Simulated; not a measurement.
# AlH− (doublet): wB97M-V, HSE06 over a scan of the distance Al1–H2, aug-cc-pVDZ, part 2 of 2

Gaussian basis; aug-cc-pVDZ, all electrons in the functionals. Earlier steps stand in the parts before.

## 13. HSE06, 1.357 Å

in.yaml reads:

```yaml
crystal:
  periodic: [false, false, false]
  atoms:
    - {symbol: Al, position_ang: [0.000000, 0.000000, 0.000000]}
    - {symbol: H, position_ang: [0.000000, 0.000000, 1.357000]}
basis:
  gaussian: {orbitals: aug-cc-pVDZ}
total_charge: -1
magnetization: {spin_polarized: true, initial_magnetization: 1}
hamiltonian: {xc: {name: HSE06}}
```

On the command line:

```bash
dft run in.yaml --threads 1 --pin off --events-out ev --progress --plain --max-ram 2393MiB
```

Output (excerpt; [...] marks lines left out):

```text
Functional definition: HSE06
  name "HSE06"
  cite "Heyd, Scuseria & Ernzerhof, J. Chem. Phys. 118, 8207 (2003) doi:10.1063/1.1564060"
  cite "Krukau, Vydrov, Izmaylov & Scuseria, J. Chem. Phys. 125, 224106 (2006) doi:10.1063/1.2404663"
  cite "Heyd & Scuseria, J. Chem. Phys. 120, 7274 (2004) doi:10.1063/1.1668634"
  cite "Ernzerhof & Perdew, J. Chem. Phys. 109, 3313 (1998) doi:10.1063/1.476928"
  cite "Perdew, Burke & Ernzerhof, Phys. Rev. Lett. 77, 3865 (1996) doi:10.1103/PhysRevLett.77.3865"
  parent pbe
[...]
  # The whole range is PBE's own exchange, as in plane waves. The composition of these papers is wPBEh.
[...]
356 factors; integrals over basis functions are off by at most 8.0e-4 eV
66 factors; integrals over basis functions are off by at most 2.3e-5 eV
[...]
mean field -6607.77268810 eV, -242.8311673786 hartree, gradient 8.7e-6 eV, S^2 0.756603; 11 other end points of the search recorded, 0 dependent functions left out
reference -6607.77272525 eV, -242.8311687435 hartree; 8, 7 occupied and 28, 29 virtual orbitals, 356 factors
Total energy: -6607.77272525 eV, -242.8311687435 hartree
```

Run time: 3.1 s. Hardware: 1 thread of Arm Neoverse V2, shared host.

From the report: ⟨S²⟩ of the determinant 0.757 (pure doublet: 0.75).

## 14. HSE06, 1.551 Å

in.yaml: that of step 13 with these lines changed.

```diff
@@ -4,3 +4,3 @@
     - {symbol: Al, position_ang: [0.000000, 0.000000, 0.000000]}
-    - {symbol: H, position_ang: [0.000000, 0.000000, 1.357000]}
+    - {symbol: H, position_ang: [0.000000, 0.000000, 1.551000]}
 basis:
```

Launched as before.

Output (excerpt; [...] marks lines left out):

```text
Functional definition: HSE06
  name "HSE06"
  cite "Heyd, Scuseria & Ernzerhof, J. Chem. Phys. 118, 8207 (2003) doi:10.1063/1.1564060"
  cite "Krukau, Vydrov, Izmaylov & Scuseria, J. Chem. Phys. 125, 224106 (2006) doi:10.1063/1.2404663"
  cite "Heyd & Scuseria, J. Chem. Phys. 120, 7274 (2004) doi:10.1063/1.1668634"
  cite "Ernzerhof & Perdew, J. Chem. Phys. 109, 3313 (1998) doi:10.1063/1.476928"
  cite "Perdew, Burke & Ernzerhof, Phys. Rev. Lett. 77, 3865 (1996) doi:10.1103/PhysRevLett.77.3865"
  parent pbe
[...]
  # The whole range is PBE's own exchange, as in plane waves. The composition of these papers is wPBEh.
[...]
356 factors; integrals over basis functions are off by at most 7.1e-4 eV
66 factors; integrals over basis functions are off by at most 2.7e-5 eV
[...]
mean field -6608.46553846 eV, -242.8566291597 hartree, gradient 1.5e-5 eV, S^2 0.756213; 8 other end points of the search recorded, 0 dependent functions left out
reference -6608.46557649 eV, -242.8566305573 hartree; 8, 7 occupied and 28, 29 virtual orbitals, 356 factors
Total energy: -6608.46557649 eV, -242.8566305573 hartree
```

Wall time 2.4 s (1 thread of Arm Neoverse V2, shared host).

From the report: ⟨S²⟩ of the determinant 0.756 (pure doublet: 0.75).

## 15. HSE06, 1.706 Å

in.yaml: that of step 14 with these lines changed.

```diff
@@ -4,3 +4,3 @@
     - {symbol: Al, position_ang: [0.000000, 0.000000, 0.000000]}
-    - {symbol: H, position_ang: [0.000000, 0.000000, 1.551000]}
+    - {symbol: H, position_ang: [0.000000, 0.000000, 1.706067]}
 basis:
```

Launched as before.

Output (excerpt; [...] marks lines left out):

```text
Functional definition: HSE06
  name "HSE06"
  cite "Heyd, Scuseria & Ernzerhof, J. Chem. Phys. 118, 8207 (2003) doi:10.1063/1.1564060"
  cite "Krukau, Vydrov, Izmaylov & Scuseria, J. Chem. Phys. 125, 224106 (2006) doi:10.1063/1.2404663"
  cite "Heyd & Scuseria, J. Chem. Phys. 120, 7274 (2004) doi:10.1063/1.1668634"
  cite "Ernzerhof & Perdew, J. Chem. Phys. 109, 3313 (1998) doi:10.1063/1.476928"
  cite "Perdew, Burke & Ernzerhof, Phys. Rev. Lett. 77, 3865 (1996) doi:10.1103/PhysRevLett.77.3865"
  parent pbe
[...]
  # The whole range is PBE's own exchange, as in plane waves. The composition of these papers is wPBEh.
[...]
356 factors; integrals over basis functions are off by at most 5.8e-4 eV
66 factors; integrals over basis functions are off by at most 3.0e-5 eV
[...]
mean field -6608.58889628 eV, -242.8611624760 hartree, gradient 1.0e-5 eV, S^2 0.756028; 7 other end points of the search recorded, 0 dependent functions left out
reference -6608.58893526 eV, -242.8611639083 hartree; 8, 7 occupied and 28, 29 virtual orbitals, 356 factors
Total energy: -6608.58893526 eV, -242.8611639083 hartree
```

Run time: 2 s. Hardware: 1 thread of Arm Neoverse V2, shared host.

From the report: ⟨S²⟩ of the determinant 0.756 (pure doublet: 0.75).

## 16. HSE06, 1.917 Å

in.yaml: that of step 15 with these lines changed.

```diff
@@ -4,3 +4,3 @@
     - {symbol: Al, position_ang: [0.000000, 0.000000, 0.000000]}
-    - {symbol: H, position_ang: [0.000000, 0.000000, 1.706067]}
+    - {symbol: H, position_ang: [0.000000, 0.000000, 1.917000]}
 basis:
```

The command is unchanged.

Output (excerpt; [...] marks lines left out):

```text
Functional definition: HSE06
  name "HSE06"
  cite "Heyd, Scuseria & Ernzerhof, J. Chem. Phys. 118, 8207 (2003) doi:10.1063/1.1564060"
  cite "Krukau, Vydrov, Izmaylov & Scuseria, J. Chem. Phys. 125, 224106 (2006) doi:10.1063/1.2404663"
  cite "Heyd & Scuseria, J. Chem. Phys. 120, 7274 (2004) doi:10.1063/1.1668634"
  cite "Ernzerhof & Perdew, J. Chem. Phys. 109, 3313 (1998) doi:10.1063/1.476928"
  cite "Perdew, Burke & Ernzerhof, Phys. Rev. Lett. 77, 3865 (1996) doi:10.1103/PhysRevLett.77.3865"
  parent pbe
[...]
  # The whole range is PBE's own exchange, as in plane waves. The composition of these papers is wPBEh.
[...]
356 factors; integrals over basis functions are off by at most 5.0e-4 eV
67 factors; integrals over basis functions are off by at most 3.1e-5 eV
[...]
mean field -6608.46875689 eV, -242.8567474346 hartree, gradient 2.5e-5 eV, S^2 0.755920; 7 other end points of the search recorded, 0 dependent functions left out
reference -6608.46879678 eV, -242.8567489008 hartree; 8, 7 occupied and 28, 29 virtual orbitals, 356 factors
Total energy: -6608.46879678 eV, -242.8567489008 hartree
```

Run time: 2.5 s. Hardware: 1 thread of Arm Neoverse V2, shared host.

From the report: ⟨S²⟩ of the determinant 0.756 (pure doublet: 0.75).

From 1.706 Å: +2.8 kcal/mol.

## 17. HSE06, 2.049 Å

in.yaml: that of step 16 with these lines changed.

```diff
@@ -4,3 +4,3 @@
     - {symbol: Al, position_ang: [0.000000, 0.000000, 0.000000]}
-    - {symbol: H, position_ang: [0.000000, 0.000000, 1.917000]}
+    - {symbol: H, position_ang: [0.000000, 0.000000, 2.049000]}
 basis:
```

Launched as before.

Output (excerpt; [...] marks lines left out):

```text
Functional definition: HSE06
  name "HSE06"
  cite "Heyd, Scuseria & Ernzerhof, J. Chem. Phys. 118, 8207 (2003) doi:10.1063/1.1564060"
  cite "Krukau, Vydrov, Izmaylov & Scuseria, J. Chem. Phys. 125, 224106 (2006) doi:10.1063/1.2404663"
  cite "Heyd & Scuseria, J. Chem. Phys. 120, 7274 (2004) doi:10.1063/1.1668634"
  cite "Ernzerhof & Perdew, J. Chem. Phys. 109, 3313 (1998) doi:10.1063/1.476928"
  cite "Perdew, Burke & Ernzerhof, Phys. Rev. Lett. 77, 3865 (1996) doi:10.1103/PhysRevLett.77.3865"
  parent pbe
[...]
  # The whole range is PBE's own exchange, as in plane waves. The composition of these papers is wPBEh.
[...]
356 factors; integrals over basis functions are off by at most 5.9e-4 eV
67 factors; integrals over basis functions are off by at most 3.3e-5 eV
[...]
mean field -6608.31557213 eV, -242.8511179988 hartree, gradient 4.2e-5 eV, S^2 0.755936; 7 other end points of the search recorded, 0 dependent functions left out
reference -6608.31561237 eV, -242.8511194774 hartree; 8, 7 occupied and 28, 29 virtual orbitals, 356 factors
Total energy: -6608.31561237 eV, -242.8511194774 hartree
```

Wall time 2.4 s (1 thread of Arm Neoverse V2, shared host).

From the report: ⟨S²⟩ of the determinant 0.756 (pure doublet: 0.75).

From 1.706 Å: +6.3 kcal/mol.

## 18. HSE06, 2.339 Å

in.yaml: that of step 17 with these lines changed.

```diff
@@ -4,3 +4,3 @@
     - {symbol: Al, position_ang: [0.000000, 0.000000, 0.000000]}
-    - {symbol: H, position_ang: [0.000000, 0.000000, 2.049000]}
+    - {symbol: H, position_ang: [0.000000, 0.000000, 2.339000]}
 basis:
```

The command is unchanged.

Output (excerpt; [...] marks lines left out):

```text
Functional definition: HSE06
  name "HSE06"
  cite "Heyd, Scuseria & Ernzerhof, J. Chem. Phys. 118, 8207 (2003) doi:10.1063/1.1564060"
  cite "Krukau, Vydrov, Izmaylov & Scuseria, J. Chem. Phys. 125, 224106 (2006) doi:10.1063/1.2404663"
  cite "Heyd & Scuseria, J. Chem. Phys. 120, 7274 (2004) doi:10.1063/1.1668634"
  cite "Ernzerhof & Perdew, J. Chem. Phys. 109, 3313 (1998) doi:10.1063/1.476928"
  cite "Perdew, Burke & Ernzerhof, Phys. Rev. Lett. 77, 3865 (1996) doi:10.1103/PhysRevLett.77.3865"
  parent pbe
[...]
  # The whole range is PBE's own exchange, as in plane waves. The composition of these papers is wPBEh.
[...]
356 factors; integrals over basis functions are off by at most 5.8e-4 eV
67 factors; integrals over basis functions are off by at most 3.7e-5 eV
[...]
mean field -6607.92111547 eV, -242.8366219838 hartree, gradient 3.0e-5 eV, S^2 0.756309; 7 other end points of the search recorded, 0 dependent functions left out
reference -6607.92115743 eV, -242.8366235257 hartree; 8, 7 occupied and 28, 29 virtual orbitals, 356 factors
Total energy: -6607.92115743 eV, -242.8366235257 hartree
```

Run time: 2.2 s. Hardware: 1 thread of Arm Neoverse V2, shared host.

From the report: ⟨S²⟩ of the determinant 0.756 (pure doublet: 0.75).

From 1.706 Å: +15.4 kcal/mol.

## 19. HSE06, 2.751 Å

in.yaml: that of step 18 with these lines changed.

```diff
@@ -4,3 +4,3 @@
     - {symbol: Al, position_ang: [0.000000, 0.000000, 0.000000]}
-    - {symbol: H, position_ang: [0.000000, 0.000000, 2.339000]}
+    - {symbol: H, position_ang: [0.000000, 0.000000, 2.751000]}
 basis:
```

Launched as before.

Output (excerpt; [...] marks lines left out):

```text
Functional definition: HSE06
  name "HSE06"
  cite "Heyd, Scuseria & Ernzerhof, J. Chem. Phys. 118, 8207 (2003) doi:10.1063/1.1564060"
  cite "Krukau, Vydrov, Izmaylov & Scuseria, J. Chem. Phys. 125, 224106 (2006) doi:10.1063/1.2404663"
  cite "Heyd & Scuseria, J. Chem. Phys. 120, 7274 (2004) doi:10.1063/1.1668634"
  cite "Ernzerhof & Perdew, J. Chem. Phys. 109, 3313 (1998) doi:10.1063/1.476928"
  cite "Perdew, Burke & Ernzerhof, Phys. Rev. Lett. 77, 3865 (1996) doi:10.1103/PhysRevLett.77.3865"
  parent pbe
[...]
  # The whole range is PBE's own exchange, as in plane waves. The composition of these papers is wPBEh.
[...]
356 factors; integrals over basis functions are off by at most 7.0e-4 eV
67 factors; integrals over basis functions are off by at most 4.1e-5 eV
[...]
mean field -6607.40365997 eV, -242.8176058449 hartree, gradient 6.0e-5 eV, S^2 0.759191; 11 other end points of the search recorded, 0 dependent functions left out
reference -6607.40370499 eV, -242.8176074992 hartree; 8, 7 occupied and 28, 29 virtual orbitals, 356 factors
Total energy: -6607.40370499 eV, -242.8176074992 hartree
```

Wall time 2.6 s (1 thread of Arm Neoverse V2, shared host).

From the report: ⟨S²⟩ of the determinant 0.759 (pure doublet: 0.75).

From 1.706 Å: +27.3 kcal/mol.

## 20. HSE06, 3.141 Å

in.yaml: that of step 19 with these lines changed.

```diff
@@ -4,3 +4,3 @@
     - {symbol: Al, position_ang: [0.000000, 0.000000, 0.000000]}
-    - {symbol: H, position_ang: [0.000000, 0.000000, 2.751000]}
+    - {symbol: H, position_ang: [0.000000, 0.000000, 3.141000]}
 basis:
```

Same command.

Output (excerpt; [...] marks lines left out):

```text
Functional definition: HSE06
  name "HSE06"
  cite "Heyd, Scuseria & Ernzerhof, J. Chem. Phys. 118, 8207 (2003) doi:10.1063/1.1564060"
  cite "Krukau, Vydrov, Izmaylov & Scuseria, J. Chem. Phys. 125, 224106 (2006) doi:10.1063/1.2404663"
  cite "Heyd & Scuseria, J. Chem. Phys. 120, 7274 (2004) doi:10.1063/1.1668634"
  cite "Ernzerhof & Perdew, J. Chem. Phys. 109, 3313 (1998) doi:10.1063/1.476928"
  cite "Perdew, Burke & Ernzerhof, Phys. Rev. Lett. 77, 3865 (1996) doi:10.1103/PhysRevLett.77.3865"
  parent pbe
[...]
  # The whole range is PBE's own exchange, as in plane waves. The composition of these papers is wPBEh.
[...]
356 factors; integrals over basis functions are off by at most 6.3e-4 eV
67 factors; integrals over basis functions are off by at most 4.4e-5 eV
[...]
mean field -6607.03076285 eV, -242.8039021285 hartree, gradient 1.6e-5 eV, S^2 0.777938; 13 other end points of the search recorded, 0 dependent functions left out
reference -6607.03080897 eV, -242.8039038235 hartree; 8, 7 occupied and 28, 29 virtual orbitals, 356 factors
Total energy: -6607.03080897 eV, -242.8039038235 hartree
```

Wall time 2.9 s (1 thread of Arm Neoverse V2, shared host).

From the report: ⟨S²⟩ of the determinant 0.778 (pure doublet: 0.75).

From 1.706 Å: +35.9 kcal/mol.

## 21. HSE06, 3.747 Å

in.yaml: that of step 20 with these lines changed.

```diff
@@ -4,3 +4,3 @@
     - {symbol: Al, position_ang: [0.000000, 0.000000, 0.000000]}
-    - {symbol: H, position_ang: [0.000000, 0.000000, 3.141000]}
+    - {symbol: H, position_ang: [0.000000, 0.000000, 3.747000]}
 basis:
```

Launched as before.

Output (excerpt; [...] marks lines left out):

```text
Functional definition: HSE06
  name "HSE06"
  cite "Heyd, Scuseria & Ernzerhof, J. Chem. Phys. 118, 8207 (2003) doi:10.1063/1.1564060"
  cite "Krukau, Vydrov, Izmaylov & Scuseria, J. Chem. Phys. 125, 224106 (2006) doi:10.1063/1.2404663"
  cite "Heyd & Scuseria, J. Chem. Phys. 120, 7274 (2004) doi:10.1063/1.1668634"
  cite "Ernzerhof & Perdew, J. Chem. Phys. 109, 3313 (1998) doi:10.1063/1.476928"
  cite "Perdew, Burke & Ernzerhof, Phys. Rev. Lett. 77, 3865 (1996) doi:10.1103/PhysRevLett.77.3865"
  parent pbe
[...]
  # The whole range is PBE's own exchange, as in plane waves. The composition of these papers is wPBEh.
[...]
356 factors; integrals over basis functions are off by at most 4.7e-4 eV
67 factors; integrals over basis functions are off by at most 4.8e-5 eV
[...]
mean field -6606.67295938 eV, -242.7907530933 hartree, gradient 1.2e-5 eV, S^2 0.949427; 16 other end points of the search recorded, 0 dependent functions left out
reference -6606.67300720 eV, -242.7907548508 hartree; 8, 7 occupied and 28, 29 virtual orbitals, 356 factors
Total energy: -6606.67300720 eV, -242.7907548508 hartree
```

Wall time 4.7 s (1 thread of Arm Neoverse V2, shared host).

From the report: ⟨S²⟩ of the determinant 0.949 (pure doublet: 0.75).

From 1.706 Å: +44.2 kcal/mol.

## 22. HSE06, 4.578 Å

in.yaml: that of step 21 with these lines changed.

```diff
@@ -4,3 +4,3 @@
     - {symbol: Al, position_ang: [0.000000, 0.000000, 0.000000]}
-    - {symbol: H, position_ang: [0.000000, 0.000000, 3.747000]}
+    - {symbol: H, position_ang: [0.000000, 0.000000, 4.578000]}
 basis:
```

Launched as before.

Output (excerpt; [...] marks lines left out):

```text
Functional definition: HSE06
  name "HSE06"
  cite "Heyd, Scuseria & Ernzerhof, J. Chem. Phys. 118, 8207 (2003) doi:10.1063/1.1564060"
  cite "Krukau, Vydrov, Izmaylov & Scuseria, J. Chem. Phys. 125, 224106 (2006) doi:10.1063/1.2404663"
  cite "Heyd & Scuseria, J. Chem. Phys. 120, 7274 (2004) doi:10.1063/1.1668634"
  cite "Ernzerhof & Perdew, J. Chem. Phys. 109, 3313 (1998) doi:10.1063/1.476928"
  cite "Perdew, Burke & Ernzerhof, Phys. Rev. Lett. 77, 3865 (1996) doi:10.1103/PhysRevLett.77.3865"
  parent pbe
[...]
  # The whole range is PBE's own exchange, as in plane waves. The composition of these papers is wPBEh.
[...]
356 factors; integrals over basis functions are off by at most 6.7e-4 eV
67 factors; integrals over basis functions are off by at most 5.2e-5 eV
[...]
mean field -6606.46172265 eV, -242.7829902869 hartree, gradient 2.9e-6 eV, S^2 1.120249; 18 other end points of the search recorded, 0 dependent functions left out
reference -6606.46177272 eV, -242.7829921269 hartree; 8, 7 occupied and 28, 29 virtual orbitals, 356 factors
Total energy: -6606.46177272 eV, -242.7829921269 hartree
```

Run time: 7 s. Hardware: 1 thread of Arm Neoverse V2, shared host.

From the report: ⟨S²⟩ of the determinant 1.120 (pure doublet: 0.75).

From 1.706 Å: +49.1 kcal/mol.

## 23. HSE06, 5.761 Å

in.yaml: that of step 22 with these lines changed.

```diff
@@ -4,3 +4,3 @@
     - {symbol: Al, position_ang: [0.000000, 0.000000, 0.000000]}
-    - {symbol: H, position_ang: [0.000000, 0.000000, 4.578000]}
+    - {symbol: H, position_ang: [0.000000, 0.000000, 5.761000]}
 basis:
```

Same command.

Output (excerpt; [...] marks lines left out):

```text
Functional definition: HSE06
  name "HSE06"
  cite "Heyd, Scuseria & Ernzerhof, J. Chem. Phys. 118, 8207 (2003) doi:10.1063/1.1564060"
  cite "Krukau, Vydrov, Izmaylov & Scuseria, J. Chem. Phys. 125, 224106 (2006) doi:10.1063/1.2404663"
  cite "Heyd & Scuseria, J. Chem. Phys. 120, 7274 (2004) doi:10.1063/1.1668634"
  cite "Ernzerhof & Perdew, J. Chem. Phys. 109, 3313 (1998) doi:10.1063/1.476928"
  cite "Perdew, Burke & Ernzerhof, Phys. Rev. Lett. 77, 3865 (1996) doi:10.1103/PhysRevLett.77.3865"
  parent pbe
[...]
  # The whole range is PBE's own exchange, as in plane waves. The composition of these papers is wPBEh.
[...]
356 factors; integrals over basis functions are off by at most 4.4e-4 eV
67 factors; integrals over basis functions are off by at most 5.5e-5 eV
[...]
mean field -6606.38454185 eV, -242.7801539448 hartree, gradient 2.0e-6 eV, S^2 1.207147; 15 other end points of the search recorded, 0 dependent functions left out
reference -6606.38459504 eV, -242.7801558995 hartree; 8, 7 occupied and 28, 29 virtual orbitals, 356 factors
Total energy: -6606.38459504 eV, -242.7801558995 hartree
```

Wall time 7.5 s (1 thread of Arm Neoverse V2, shared host).

From the report: ⟨S²⟩ of the determinant 1.207 (pure doublet: 0.75).

From 1.706 Å: +50.8 kcal/mol.

## 24. Against the wave-function levels

The yardstick is full CI for this spin, exact in this basis with these frozen cores. It comes from earlier runs at the same points. Energies in kcal/mol, counted from 1.706 Å; blanks weren't run or aren't comparable.

| level | 1.357 Å | 1.551 Å | 1.706 Å | 1.917 Å | 2.049 Å | 2.339 Å | 2.751 Å | 3.141 Å | 3.747 Å | 4.578 Å | 5.761 Å |
| --- | --- | --- | --- | --- | --- | --- | --- | --- | --- | --- | --- |
| FCI | 18.5 | 2.7 | 0.0 | 2.8 | 6.1 | 14.7 | 25.7 | 33.6 | 41.8 | 48.4 | 52.8 |
| wB97M-V | 18.1 | 2.6 | 0.0 | 2.9 | 6.4 | 15.2 | 26.6 | 34.9 | 43.5 | 50.0 | 54.1 |
| HSE06 | 18.8 | 2.8 | 0.0 | 2.8 | 6.3 | 15.4 | 27.3 | 35.9 | 44.2 | 49.1 | 50.8 |

Largest miss and mean time a point (FCI took 12 s a point; shared hosts):

| level | largest miss (kcal/mol) | where | time a point |
| --- | --- | --- | --- |
| wB97M-V | +1.7 | 4.578 Å | 3.6 s |
| HSE06 | +2.4 | 3.141 Å | 3.6 s |

## 25. Outcome

What follows sums up all 2 parts.

| quantity | value |
| --- | --- |
| span of the FCI curve | 52.8 kcal/mol |
| largest miss, wB97M-V | +1.7 kcal/mol (4.578 Å) |
| largest miss, HSE06 | +2.4 kcal/mol (3.141 Å) |

In words: Of the functionals, wB97M-V keep the smallest largest miss at the points compared (at most 1.7 kcal/mol) and HSE06 strays most (2.4 kcal/mol, at 3.141 Å). HSE06 clearly breaks the spin symmetry at some points (⟨S²⟩ up to 0.46 above the pure value), so energy there is bought with a mixed spin. Functionals and the yardstick converge differently with the basis, so part of each miss in aug-cc-pVDZ is the basis.
